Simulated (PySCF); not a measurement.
C₂H₆, triplet, at the geometry of the source list (a higher spin typed on purpose: for a closed-shell molecule this is an excited state) (in this run its highest filled SCF level lies above zero, so its values depend strongly on the basis, on diffuse functions most of all); PySCF with PBE0/3-21G.

PySCF was given this input:
```python
from pyscf import gto, scf, dft

mol = gto.M(
    atom='''
C    -0.75270000    0.10480000   -0.01340000
C     0.75270000   -0.10480000    0.01340000
H    -1.21990000   -0.55900000   -0.73750000
H    -0.99280000    1.13000000   -0.28650000
H    -1.18600000   -0.09780000    0.96360000
H     0.99280000   -1.13000000    0.28650000
H     1.21990000    0.55900000    0.73750000
H     1.18600000    0.09780000   -0.96360000
''',
    basis='3-21g',
    spin=2,
    verbose=4,
)

mf = dft.UKS(mol)
mf.xc = 'pbe0'
mf.kernel()
```

**Question.** What does PySCF print? Leave out banner, timings and long lists.

**Answer.** 
```
PySCF version 2.14.0

[INPUT] verbose = 4
[INPUT] num. atoms = 8
[INPUT] num. electrons = 18
[INPUT] charge = 0
[INPUT] spin (= nelec alpha-beta = 2S) = 2
[INPUT] symmetry False subgroup None
[INPUT] Mole.unit = angstrom
[INPUT] Symbol           X                Y                Z      unit          X                Y                Z       unit  Magmom
[INPUT]  1 C     -0.752700000000   0.104800000000  -0.013400000000 AA   -1.422396853960   0.198043297854  -0.025322330069 Bohr   0.0
[INPUT]  2 C      0.752700000000  -0.104800000000   0.013400000000 AA    1.422396853960  -0.198043297854   0.025322330069 Bohr   0.0
[INPUT]  3 H     -1.219900000000  -0.559000000000  -0.737500000000 AA   -2.305276899357  -1.056356903632  -1.393673016867 Bohr   0.0
[INPUT]  4 H     -0.992800000000   1.130000000000  -0.286500000000 AA   -1.876120096468   2.135390520759  -0.541406534688 Bohr   0.0
[INPUT]  5 H     -1.186000000000  -0.097800000000   0.963600000000 AA   -2.241215183734  -0.184815214982   1.820940093631 Bohr   0.0
[INPUT]  6 H      0.992800000000  -1.130000000000   0.286500000000 AA    1.876120096468  -2.135390520759   0.541406534688 Bohr   0.0
[INPUT]  7 H      1.219900000000   0.559000000000   0.737500000000 AA    2.305276899357   1.056356903632   1.393673016867 Bohr   0.0
[INPUT]  8 H      1.186000000000   0.097800000000  -0.963600000000 AA    2.241215183734   0.184815214982  -1.820940093631 Bohr   0.0

nuclear repulsion = 42.4558564949629
number of shells = 22
number of NR pGTOs = 48
number of NR cGTOs = 30
basis = 3-21g
ecp = {}

******** <class 'pyscf.dft.uks.UKS'> ********
method = UKS
initial guess = minao
damping factor = 0
level_shift factor = 0
DIIS = <class 'pyscf.scf.diis.CDIIS'>
diis_start_cycle = 1
diis_space = 8
diis_damp = 0
SCF conv_tol = 1e-09
SCF conv_tol_grad = None
SCF max_cycles = 50
direct_scf = True
direct_scf_tol = 1e-13
number electrons alpha = 10  beta = 8
XC library pyscf.dft.libxc version 7.1.2
    S. Lehtola, C. Steigemann, M. J. T. Oliveira, and M. A. L. Marques,  SoftwareX 7, 1–5 (2018)
XC functionals = pbe0
    C. Adamo and V. Barone,  J. Chem. Phys. 110, 6158 (1999)
    M. Ernzerhof and G. E. Scuseria,  J. Chem. Phys. 110, 5029 (1999)
radial grids:
    Treutler-Ahlrichs [JCP 102, 346 (1995); DOI:10.1063/1.469408] (M4) radial grids

becke partition: Becke, JCP 88, 2547 (1988); DOI:10.1063/1.454033
pruning grids: <function nwchem_prune>
grids dens level: 3
symmetrized grids: False
atomic radii adjust function: <function treutler_atomic_radii_adjust>
small_rho_cutoff = 0
Set gradient conv threshold to 3.16228e-05
tot grids = 87088
init E= -79.1443635936575

cycle= 1 E= -78.8654592978348  delta_E= 0.279  |g|= 0.108  |ddm|= 7.67

cycle= 2 E= -78.8706950320691  delta_E= -0.00524  |g|= 0.0744  |ddm|=  1.1

cycle= 3 E= -78.8736560844268  delta_E= -0.00296  |g|= 0.0135  |ddm|= 0.179

cycle= 4 E= -78.8738286458293  delta_E= -0.000173  |g|= 0.00289  |ddm|= 0.147

cycle= 5 E= -78.8738750137996  delta_E= -4.64e-05  |g|= 0.00153  |ddm|= 0.15

cycle= 6 E= -78.8739001115696  delta_E= -2.51e-05  |g|= 0.00107  |ddm|= 0.0978

cycle= 7 E= -78.8739108743573  delta_E= -1.08e-05  |g|= 0.000927  |ddm|= 0.0417

cycle= 8 E= -78.8739376622586  delta_E= -2.68e-05  |g|= 0.000777  |ddm|= 0.101

cycle= 9 E= -78.8739570174478  delta_E= -1.94e-05  |g|= 0.000562  |ddm|= 0.0876

cycle= 10 E= -78.8739667335791  delta_E= -9.72e-06  |g|= 0.000515  |ddm|= 0.0411

cycle= 11 E= -78.8739771928581  delta_E= -1.05e-05  |g|= 0.000434  |ddm|= 0.0469

cycle= 12 E= -78.8739995434188  delta_E= -2.24e-05  |g|= 0.000395  |ddm|= 0.156

cycle= 13 E= -78.873998408426  delta_E= 1.13e-06  |g|= 0.000203  |ddm|= 0.0172

cycle= 14 E= -78.8740017489687  delta_E= -3.34e-06  |g|= 0.00022  |ddm|= 0.058

cycle= 15 E= -78.874002076526  delta_E= -3.28e-07  |g|= 7.23e-05  |ddm|= 0.0119

cycle= 16 E= -78.8740023488069  delta_E= -2.72e-07  |g|= 2.48e-05  |ddm|= 0.0209

cycle= 17 E= -78.8740023533637  delta_E= -4.56e-09  |g|= 2.71e-05  |ddm|= 0.00543

cycle= 18 E= -78.8740023555355  delta_E= -2.17e-09  |g|= 1.12e-05  |ddm|= 0.00227

cycle= 19 E= -78.8740023557748  delta_E= -2.39e-10  |g|= 3.98e-06  |ddm|= 0.000399

Extra cycle  E= -78.874002355767  delta_E= 7.82e-12  |g|= 6.63e-06  |ddm|= 0.000111
converged SCF energy = -78.874002355767  <S^2> = 2.003009  2S+1 = 3.0020053
```
